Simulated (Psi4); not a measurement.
# BLYP/def2-TZVPP run of CH2S (methanethial)

What is the vertical singlet–triplet gap of CH2S (methanethial) at BLYP/def2-TZVPP? 

Program for the calculation: Psi4 1.11.

2 further runs of the same task are left out: 2 set aside as unsound or not needed.

**Measured values to compare with.**

NIST CCCBDB quotes, for the gas: dipole moment 1.65 D.

The results are compared with them further down.

### 1 The system as given

The species is CH2S (4 atoms), meant as a singlet with charge 0. SMILES: `C=S`. Geometry: relaxed at PBE0-D4/def2-TZVP.

Bond lengths: C1–S2 1.599 Å, C1–H3 1.090 Å, C1–H4 1.090 Å. Angles: S2–C1–H3 122.2°, S2–C1–H4 122.2°, H3–C1–H4 115.6°.

### 2 The energy at BLYP/def2-TZVPP

Input file calc.inp:

```
memory 2.2 GB

molecule {
  0 1
  C     -0.096100    -0.033540    -0.040190
  S      1.308390     0.456540     0.547110
  H     -0.972060    -0.177290     0.593080
  H     -0.240220    -0.245710    -1.100000
  symmetry c1
  no_reorient
  no_com
}

set {
  basis                def2-TZVPP
  puream               true
  e_convergence        1e-09
  d_convergence        1e-08
  scf_type             pk
  dft_radial_points    99
  dft_spherical_points 590
}

energy("blyp")
print_variables()
```

Command:

```sh
psi4 calc.inp calc.out -n 1
```

calc.out:

```text
[...]
  Running in c1 symmetry.
[...]
  Nuclear repulsion =   45.028301881015267
[...]
  Multiplicity = 1
[...]
  Nalpha       = 12
  Nbeta        = 12
[...]
    Number of basis functions: 101
[...]
   @RKS iter   1:  -437.09649142383131    6.13542e-02   8.87411e-03 DIIS/ADIIS
[...]
   @RKS iter  11:  -437.47446751090263   -6.02540e-12   3.89914e-09 DIIS
[...]
    Orbital Energies [Eh]
    ---------------------
    Doubly Occupied:
       1A    -88.103989     2A     -9.972987     3A     -7.667139
       4A     -5.696986     5A     -5.694026     6A     -5.685163
       7A     -0.725185     8A     -0.540377     9A     -0.413642
      10A     -0.353493    11A     -0.290468    12A     -0.194827
[...]
  @RKS Final Energy:  -437.47446751090263
   => Energetics <=
    Nuclear Repulsion Energy =             45.0283018810152669
    One-Electron Energy =                -691.6350875545394956
    Two-Electron Energy =                 240.9353699594363434
    DFT Exchange-Correlation Energy =     -31.8030517968147493
    Empirical Dispersion Energy =           0.0000000000000000
    VV10 Nonlocal Energy =                  0.0000000000000000
    Total Energy =                       -437.4744675109026275
[...]
 Multipole Moments:
 ------------------------------------------------------------------------------------
     Multipole            Electronic (a.u.)      Nuclear  (a.u.)        Total (a.u.)
 ------------------------------------------------------------------------------------
 L = 1.  Multiply by 2.5417464519 to convert [e a0] to [Debye]
 Dipole X            :        -36.7277949           36.1794870           -0.5483079
 Dipole Y            :        -12.8154457           12.6241264           -0.1913193
 Dipole Z            :        -15.3578599           15.1285804           -0.2292795
 Magnitude           :                                                    0.6243507
[...]
```

Run time: 20 s. Hardware: 1 thread of Intel Xeon at 2.50GHz (Skylake/Cascade Lake), shared host; peak memory 0.99 GiB.

### 3 The triplet, same level

Input file input.in:

```
memory 2200 MB

molecule geom {
  0 3
  C
  S 1 r2
  H 1 r3 2 a3
  H 1 r4 3 a4 2 d4

  r2 = 1.599279
  r3 = 1.090413
  a3 = 122.18204
  r4 = 1.090405
  a4 = 115.63508
  d4 = -179.99877
  symmetry c1
}

set reference uks
set puream true
set e_convergence 1e-09
set d_convergence 1e-08
set scf_type pk
set dft_radial_points 99
set dft_spherical_points 590
set maxiter 100

energy('blyp/def2-TZVPP')
```

Command:

```sh
psi4 input.in input.out -n 1
```

input.out:

```text
[...]
  Running in c1 symmetry.
[...]
  Nuclear repulsion =   45.028293784672748
[...]
  Multiplicity = 3
[...]
  Nalpha       = 13
  Nbeta        = 11
[...]
    Number of basis functions: 101
[...]
   @UKS iter   1:  -436.95448910409334    2.03360e-01   9.69402e-03 ADIIS/DIIS
[...]
   @UKS iter  12:  -437.40751390438510   -2.29647e-11   4.62947e-09 DIIS
[...]
   @S^2 Observed:                2.004415695E+00
[...]
    Orbital Energies [Eh]
    ---------------------
    Alpha Occupied:
       1A    -88.141924     2A     -9.921724     3A     -7.702361
       4A     -5.735619     5A     -5.726612     6A     -5.723757
       7A     -0.740936     8A     -0.546400     9A     -0.412451
      10A     -0.365912    11A     -0.298660    12A     -0.252338
      13A     -0.131518
    Alpha Virtual:
      14A      0.024083    15A      0.071844    16A      0.074016
      17A      0.121427    18A      0.176564    19A      0.191531
      20A      0.212471    21A      0.250091    22A      0.260752
      23A      0.264042    24A      0.276255    25A      0.302484
[...]
  @UKS Final Energy:  -437.40751390438510
   => Energetics <=
    Nuclear Repulsion Energy =             45.0282937846727478
    One-Electron Energy =                -691.3283763760457532
    Two-Electron Energy =                 240.7130475918652337
    DFT Exchange-Correlation Energy =     -31.8204789048773691
    Empirical Dispersion Energy =           0.0000000000000000
    VV10 Nonlocal Energy =                  0.0000000000000000
    Total Energy =                       -437.4075139043850982
[...]
 Multipole Moments:
 ------------------------------------------------------------------------------------
     Multipole            Electronic (a.u.)      Nuclear  (a.u.)        Total (a.u.)
 ------------------------------------------------------------------------------------
 L = 1.  Multiply by 2.5417464519 to convert [e a0] to [Debye]
 Dipole X            :         -0.0000105            0.0000189            0.0000084
 Dipole Y            :         -0.0000131            0.0000137            0.0000006
 Dipole Z            :          2.8957999           -3.1123324           -0.2165325
 Magnitude           :                                                    0.2165325
[...]
```

Wall time 33 s (1 thread of Intel Xeon at 2.50GHz (Skylake/Cascade Lake), shared host); peak memory 0.99 GiB.

### 4 Results

At BLYP/def2-TZVPP:

```
                                        quantity          value
                           singlet: total energy  -437.47447 Eh
                          singlet: dipole moment         1.59 D
                            singlet: HOMO energy       -5.30 eV
                            singlet: LUMO energy       -3.36 eV
                          singlet: HOMO–LUMO gap        1.94 eV
                           triplet: total energy  -437.40751 Eh
                          triplet: dipole moment         0.55 D
     triplet: HOMO energy (highest over α and β)       -3.58 eV
                                   triplet: ⟨S²⟩          2.004
vertical energy of the triplet above the singlet       1.822 eV
```

At this shape the triplet lies 1.82 eV (176 kJ/mol) above the singlet. At BLYP/def2-TZVPP: Experiment gives 1.65 D for the dipole moment (NIST CCCBDB), so the computed value is 0.06 D (4 %) too low.
